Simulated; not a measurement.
PbO$_{2}$: computed property card

PbO2:
```
PbO2
1.0
    5.08113     0.00000     0.00000
    0.00000     5.08113     0.00000
    0.00000     0.00000     3.44392
Pb O
2 4
Direct
  0.00000   0.00000   0.00000
  0.50000   0.50000   0.50000
  0.30797   0.30797   0.00000
  0.19203   0.80797   0.50000
  0.69203   0.69203   0.00000
  0.80797   0.19203   0.50000
```

Space group P4_2/mnm (No. 136), rutile; conventional cell a = b = 5.081 Å, c = 3.444 Å, α = β = γ = 90.00°.

Method: DFT-PBE with PAW potentials. The cell and atoms are relaxed at this level. Other levels are named where they apply.

Cell and energy:

```json
{
 "volume_per_atom": "14.82 Å³",
 "density": "8.93 g/cm³",
 "Formation energy from the elements (no fitted shifts)": "-0.77 eV/atom"
}
```

Electronic structure:

```json
{
 "electronic_character": "metallic (no gap)",
 "Density of states at the Fermi level": "0.06 states/eV per atom (mean over ±0.08 eV)",
 "Gap with spin–orbit coupling": "none (metallic)"
}
```

Mechanics:

```json
{
  "Bulk modulus (Birch–Murnaghan fit)": "105 GPa",
  "Pressure derivative B′": "6.2",
  "Elastic constants (relaxed ions, GPa)": "C11 = 119, C12 = 93.2, C13 = 98.5, C33 = 236, C44 = 39.3, C66 = 122",
  "mechanical_stability": "stable (all eigenvalues of C positive)",
  "hill_bulk_and_shear_moduli": "111 and 41.9 GPa",
  "Young's modulus": "112 GPa",
  "Poisson's ratio": "0.33",
  "debye_temperature_from_the_elastic_constants": "294 K"
}
```

Phonons:

```json
{
 "highest_zone_centre_frequency": "71.7 meV",
 "zone_centre_stability": "no imaginary mode at Γ"
}
```

Charges:

```json
{
  "bader_charges": "Pb +2.04, O -1.02 e"
}
```

Measured values beside these (the calculation is for a static lattice, so differences also hold thermal and zero-point effects unless the basis says static lattice):

```tsv
quantity	measured	PBE	basis and source
a (Å)	4.958	5.081	room temperature; as given in Zenji Hiroi, Progress in Solid State Chemistry (2015), arXiv:1503.02262
c (Å)	3.388	3.444	room temperature; as given in Zenji Hiroi, Progress in Solid State Chemistry (2015), arXiv:1503.02262
ΔH_f (eV/atom)	-0.95	-0.77	room temperature; 298 K; as given in arXiv:1811.08952
```

Symmetry was held in the PBE relaxation. As this level gives no gap, shear constants depend on the k-mesh and smearing (Fermi–Dirac, 0.1 eV here). As this level gives no gap, phonon frequencies hold no LO–TO term and depend on the k-mesh and smearing (Fermi–Dirac, 0.1 eV here). The references are the lowest solids computed at this level, not always the standard phases (solids in place of the gases). Spin–orbit coupling is left out wherever it is not named.

Potentials: the later of the program's two PAW sets.
